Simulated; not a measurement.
# LiNa− (doublet): correlated methods under varied settings at distance Li1–Na2 = 7.210 Å, part 2 of 2

Gaussian basis; the settings change from run to run. Earlier steps stand in the parts before.

## (7) BCCD on UHF/def2-SVP

File in.yaml:

```yaml
crystal:
  periodic: [false, false, false]
  atoms:
    - {symbol: Li, position_ang: [0.000000, 0.000000, 0.000000]}
    - {symbol: Na, position_ang: [0.000000, 0.000000, 7.210000]}
basis:
  gaussian: {orbitals: def2-SVP}
total_charge: -1
magnetization: {spin_polarized: true, initial_magnetization: 1}
correlation: {method: bccd, electrons: all}
accuracy: high
```

Launch:

```bash
$ dft run in.yaml --threads 1 --pin off --events-out ev --progress --plain --max-ram 2393MiB
```

The program printed, cut to the lines that bear on the results:

```text
Functional definition: HF
  name "HF"
  cite "Fock, Z. Phys. 61, 126 (1930) doi:10.1007/BF01340294"
  parent pbe
[...]
414 factors; integrals over basis functions are off by at most 2.8e-9 eV
[...]
mean field -4604.51898720 eV, -169.2129517244 hartree, gradient 4.6e-8 eV, S^2 0.808264; 20 other end points of the search recorded, 0 dependent functions left out
determinant -4604.51898720 eV, -169.2129517244 hartree, with singles and doubles -4605.20647918 eV, -169.2382165888 hartree
determinant -4603.32219075 eV, -169.1689702661 hartree, with singles and doubles -4603.47680560 eV, -169.1746522572 hartree
determinant -4602.84013850 eV, -169.1512551726 hartree, with singles and doubles -4602.97400358 eV, -169.1561746238 hartree
determinant -4602.84006505 eV, -169.1512524736 hartree, with singles and doubles -4602.98467258 eV, -169.1565667022 hartree
[...]
determinant -4602.21833549 eV, -169.1284043335 hartree, with singles and doubles -4603.31505195 eV, -169.1687079203 hartree
determinant -4602.18592534 eV, -169.1272132827 hartree, with singles and doubles -4603.44655602 eV, -169.1735406055 hartree
determinant -4602.17760694 eV, -169.1269075870 hartree, with singles and doubles -4603.11290922 eV, -169.1612793120 hartree
determinant -4602.15583795 eV, -169.1261075915 hartree, with singles and doubles -4602.91542142 eV, -169.1540217692 hartree
determinant -4602.14406125 eV, -169.1256748055 hartree, with singles and doubles -4602.80679883 eV, -169.1500299625 hartree
reference -4604.51898720 eV, -169.2129517244 hartree; 8, 7 occupied and 16, 17 virtual orbitals, 414 factors
second order -0.41415044 eV of doubles, -0.00000000 eV of singles
cycle   1  -0.69556980 eV  change   -9.3e-2 eV  update   2.1e-2
[...]
cycle  32  -0.70808717 eV  change  -1.1e-10 eV  update   1.7e-9
Total energy: -4605.22707437 eV, -169.2389734480 hartree
```

Wall time 2.9 s (1 thread of Arm Neoverse V1, shared host).

From the report: ⟨S²⟩ of the determinant 0.808 (pure doublet: 0.75); correlation -0.7081 eV; largest double amplitude 0.12.

## (8) CCSDT(Q) on ROHF/def2-SVP

File in.yaml:

```yaml
crystal:
  periodic: [false, false, false]
  atoms:
    - {symbol: Li, position_ang: [0.000000, 0.000000, 0.000000]}
    - {symbol: Na, position_ang: [0.000000, 0.000000, 7.210000]}
basis:
  gaussian: {orbitals: def2-SVP, fitting: {mean_field: def2-universal-jkfit}}
total_charge: -1
magnetization: {spin_polarized: false, initial_magnetization: 1}
correlation: {method: ccsdt_q, electrons: all, diis_vectors: 12}
accuracy: high
```

Launched as before.

The program printed, cut to the lines that bear on the results:

```text
Functional definition: HF
  name "HF"
  cite "Fock, Z. Phys. 61, 126 (1930) doi:10.1007/BF01340294"
  parent pbe
[...]
163 factors; integrals over basis functions are off by at most 2.4e-1 eV
[...]
mean field -4604.51155025 eV, -169.2126784216 hartree, gradient 2.1e-8 eV, S^2 0.750000; 13 other end points of the search recorded, 0 dependent functions left out
[...]
determinant -4604.51155025 eV, -169.2126784216 hartree, with singles and doubles -4605.19374878 eV, -169.2377487551 hartree
determinant -4604.39547524 eV, -169.2084127439 hartree, with singles and doubles -4605.20544535 eV, -169.2381785961 hartree
determinant -4604.30571170 eV, -169.2051139944 hartree, with singles and doubles -4605.22150135 eV, -169.2387686432 hartree
determinant -4604.06694683 eV, -169.1963395473 hartree, with singles and doubles -4605.02403693 eV, -169.2315119597 hartree
[...]
determinant -4604.51155025 eV, -169.2126784216 hartree, with singles and doubles -4605.21207041 eV, -169.2384220626 hartree
determinant -4604.39547524 eV, -169.2084127439 hartree, with singles and doubles -4605.22162681 eV, -169.2387732540 hartree
determinant -4604.30571170 eV, -169.2051139944 hartree, with singles and doubles -4605.22200921 eV, -169.2387873068 hartree
determinant -4604.06694683 eV, -169.1963395473 hartree, with singles and doubles -4605.01279098 eV, -169.2310986787 hartree
[...]
reference -4604.30571170 eV, -169.2051139946 hartree; 8, 7 occupied and 16, 17 virtual orbitals, 163 factors
second order -0.58312551 eV of doubles, -0.05183952 eV of singles
cycle   1  -0.69319753 eV  change   -2.0e-1 eV  update   8.4e-2
[...]
cycle  48  -0.93948403 eV  change   4.1e-13 eV  update  7.2e-10
perturbative correction -0.00022418 eV, -0.0000082383 hartree
WARN: these amplitudes may be one of several solutions (largest doubles amplitude 0.12, level shift 2.08 eV)
Total energy: -4605.24541990 eV, -169.2396476340 hartree
```

Run time: 16 s. Hardware: 1 thread of Arm Neoverse V1, shared host; peak memory 0.32 GiB.

From the report: correlation -0.9397 eV; T1 0.029; largest double amplitude 0.12. The report flags that the cluster equations may have other roots.

## (9) BCCD on UHF/cc-pVTZ-DK

File in.yaml:

```yaml
crystal:
  periodic: [false, false, false]
  atoms:
    - {symbol: Li, position_ang: [0.000000, 0.000000, 0.000000]}
    - {symbol: Na, position_ang: [0.000000, 0.000000, 7.210000]}
basis:
  gaussian: {orbitals: cc-pVTZ-DK}
total_charge: -1
magnetization: {spin_polarized: true, initial_magnetization: 1}
correlation: {method: bccd, electrons: outside_noble_gas, diis_vectors: 4}
```

Launched as before.

The program printed, cut to the lines that bear on the results:

```text
Functional definition: HF
  name "HF"
  cite "Fock, Z. Phys. 61, 126 (1930) doi:10.1007/BF01340294"
  parent pbe
[...]
380 factors; integrals over basis functions are off by at most 9.9e-4 eV
[...]
mean field -4612.36251964 eV, -169.5011962250 hartree, gradient 6.2e-6 eV, S^2 1.350967; 28 other end points of the search recorded, 0 dependent functions left out
determinant -4612.36251964 eV, -169.5011962250 hartree, with singles and doubles -4612.96016887 eV, -169.5231594294 hartree
determinant -4612.31081412 eV, -169.4992960824 hartree, with singles and doubles -4612.90842025 eV, -169.5212577025 hartree
determinant -4612.29798243 eV, -169.4988245265 hartree, with singles and doubles -4612.86138862 eV, -169.5195293221 hartree
determinant -4611.96330149 eV, -169.4865252288 hartree, with singles and doubles -4612.08808845 eV, -169.4911110648 hartree
[...]
determinant -4612.31081412 eV, -169.4992960824 hartree, with singles and doubles -4612.95935468 eV, -169.5231295082 hartree
determinant -4612.29798243 eV, -169.4988245265 hartree, with singles and doubles -4612.90712395 eV, -169.5212100646 hartree
determinant -4611.87529647 eV, -169.4832911039 hartree, with singles and doubles -4612.77254710 eV, -169.5162644564 hartree
determinant -4611.86921339 eV, -169.4830675548 hartree, with singles and doubles -4612.76225110 eV, -169.5158860855 hartree
6 core orbitals not correlated: weight in the atoms' cores, before any rotation towards them, 1.000 or more for the frozen orbitals, at most 0.000 for the correlated occupied ones
reference -4612.36251964 eV, -169.5011962250 hartree; 2, 1 occupied and 56, 57 virtual orbitals, 380 factors
second order -0.25780225 eV of doubles, -0.00000000 eV of singles
cycle   1  -0.70263996 eV  change   -7.5e-2 eV  update   7.1e-2
[...]
cycle  28  -0.61942631 eV  change   -9.1e-7 eV  update   3.3e-6
Total energy: -4612.98194595 eV, -169.5239597220 hartree
Relativity: scalar
```

It took 15 s on 1 thread of Arm Neoverse V1, shared host.

From the report: ⟨S²⟩ of the determinant 1.351 (pure doublet: 0.75); correlation -0.6194 eV; largest double amplitude 0.10. The determinant is far from a pure spin state, so its energy mixes those of several spin states (harmless only where they are near-degenerate, as at dissociation).

## (10) CCSD(T) on UHF/aug-cc-pVDZ

File in.yaml:

```yaml
crystal:
  periodic: [false, false, false]
  atoms:
    - {symbol: Li, position_ang: [0.000000, 0.000000, 0.000000]}
    - {symbol: Na, position_ang: [0.000000, 0.000000, 7.210000]}
basis:
  gaussian: {orbitals: aug-cc-pVDZ}
total_charge: -1
magnetization: {spin_polarized: true, initial_magnetization: 1}
hamiltonian: {pseudopotentials: {relativity: none}}
correlation: {method: ccsd_t, electrons: all}
accuracy: high
```

Launched as before.

The program printed, cut to the lines that bear on the results:

```text
Functional definition: HF
  name "HF"
  cite "Fock, Z. Phys. 61, 126 (1930) doi:10.1007/BF01340294"
  parent pbe
[...]
870 factors; integrals over basis functions are off by at most 3.7e-9 eV
[...]
mean field -4606.58660306 eV, -169.2889352058 hartree, gradient 3.3e-8 eV, S^2 1.301565; 31 other end points of the search recorded, 0 dependent functions left out
determinant -4606.58660306 eV, -169.2889352058 hartree, with singles and doubles -4607.24089314 eV, -169.3129799229 hartree
determinant -4606.52300414 eV, -169.2865979885 hartree, with singles and doubles -4607.17713085 eV, -169.3106367018 hartree
determinant -4606.50766129 eV, -169.2860341494 hartree, with singles and doubles -4607.12250849 eV, -169.3086293671 hartree
determinant -4606.45302281 eV, -169.2840262222 hartree, with singles and doubles -4607.18818778 eV, -169.3110430366 hartree
[...]
determinant -4606.52300414 eV, -169.2865979885 hartree, with singles and doubles -4607.22466047 eV, -169.3123833831 hartree
determinant -4606.50766129 eV, -169.2860341494 hartree, with singles and doubles -4607.16816802 eV, -169.3103073241 hartree
determinant -4606.45302281 eV, -169.2840262222 hartree, with singles and doubles -4607.22310428 eV, -169.3123261943 hartree
determinant -4606.42388533 eV, -169.2829554396 hartree, with singles and doubles -4607.22856819 eV, -169.3125269893 hartree
determinant -4606.28935886 eV, -169.2780116830 hartree, with singles and doubles -4607.02714889 eV, -169.3051249665 hartree
reference -4606.58660306 eV, -169.2889352058 hartree; 8, 7 occupied and 42, 43 virtual orbitals, 870 factors
second order -0.29237166 eV of doubles, -0.00000000 eV of singles
cycle   1  -0.66651150 eV  change    9.8e-7 eV  update   6.4e-6
[...]
cycle  24  -0.66650035 eV  change   2.8e-10 eV  update   1.4e-9
perturbative correction -0.01052844 eV, -0.0003869132 hartree
Total energy: -4607.26363185 eV, -169.3138155550 hartree
```

Run time: 59 s. Hardware: 1 thread of Arm Neoverse V1, shared host.

From the report: ⟨S²⟩ of the determinant 1.302 (pure doublet: 0.75); correlation -0.6770 eV; T1 0.075; largest double amplitude 0.09. The determinant is far from a pure spin state, so its energy mixes those of several spin states (harmless only where they are near-degenerate, as at dissociation).

## (11) All runs side by side

 † marks a result that the program doubts.

```csv
level,correlated,functions,energy (eV),time
CCSDT(Q) on ROHF/def2-SVP †,outside noble gas,24,-4605.1392,2.8 s
CCSDT on ROHF/6-31++G** †,outside noble gas,42,-4606.8545,12 s
CCSD(T)/def2-SVP (on PBE0 orbitals) †,outside noble gas,24,-4605.1093,3.1 s
CCSDT(Q)/B on ROHF/def2-mTZVP (beside a point charge),all,22,-4612.1099,6.5 s
HF/aug-cc-pVDZ,,50,-4606.4392,0.78 s
BCCD on UHF/def2-SVP,all,24,-4605.2271,2.9 s
CCSDT(Q) on ROHF/def2-SVP †,all,24,-4605.2454,16 s
BCCD on UHF/cc-pVTZ-DK,outside noble gas,64,-4612.9819,15 s
CCSD(T) on UHF/aug-cc-pVDZ,all,50,-4607.2636,59 s
```

## (12) Summary of results

The summary covers parts 1 to 2.

```
quantity                             value
    runs                                 9
quickest            HF/aug-cc-pVDZ, 0.78 s
 slowest  CCSD(T) on UHF/aug-cc-pVDZ, 59 s
```

In words: Total energies in different bases, with other cores or another treatment of relativity can't be set against each other. CCSD(T) on UHF/aug-cc-pVDZ took 76 times as long as HF/aug-cc-pVDZ; the jobs differ in more than the method.
